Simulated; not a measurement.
According to r²SCAN+D4 in a plane-wave PAW code, WS2 in the hexagonal phase (P6_3/mmc; W on 2d, S on 4f) relaxes to a = 3.172 Å, c = 12.553 Å. W has 6 nearest neighbours from 2.41 Å (trigonal prismatic); S has 3 nearest neighbours from 2.41 Å (trigonal pyramidal). Its formation energy from the elements is -0.93 eV/atom, with no fitted shifts.

It is gapped at this level: 1.18 eV (indirect). The valence maximum lies at Γ and the conduction minimum on the K–Γ line, 48 % of the way from K (6 equivalent valleys). The screened hybrid HSE06 puts the gap at 1.60 eV. Gap from r²SCAN+D4 with spin–orbit coupling: 1.12 eV. Electrons at the band edge weigh 0.51, 0.53, 0.59 mₑ (principal values). The hole mass is 0.64, 0.64, 0.74 mₑ (principal values).

An equation-of-state fit gives a bulk modulus of 36.8 GPa. The relaxed-ion elastic constants in GPa are C11 = 253, C12 = 58.6, C13 = 8.6, C33 = 44.5, C44 = 14.2. The elastic constants imply a Debye temperature near 293 K. Perturbation theory gives ε∞ = 13.2 (xx = yy), 5.31 (zz). Letting the ions move raises it to ε0 = 13.2 (xx = yy), 5.32 (zz). Born charges are W -0.38, S +0.19 e. The phonon dispersion is stable (no imaginary branch). Without the LO–TO term the highest mode at Γ lies at 442 cm^-1. Bader charges are W +1.46, S -0.73 e.

Measured, for comparison: gap (eV) 1.35 [bulk 2H; room temperature; as given in Carlos M. O. Bastos, Rafael Besse, Juarez L. F. Da Silva et al., Physical Review Materials (2019), arXiv:1903.08112] against 1.18 (1.12 with spin–orbit coupling); HSE06 1.60; a (Å) 3.153 [room temperature; 300 K; as given in arXiv:1605.07067] against 3.172; c (Å) 12.323 [room temperature; 300 K; as given in arXiv:1605.07067] against 12.553. The calculation is for a static lattice.

Symmetry was held in the r²SCAN+D4 relaxation. The run is not spin-polarised. The references are the lowest solids computed at this level, not always the standard phases. Spin–orbit coupling is left out wherever it is not named.

Potentials: the later of the program's two PAW sets.
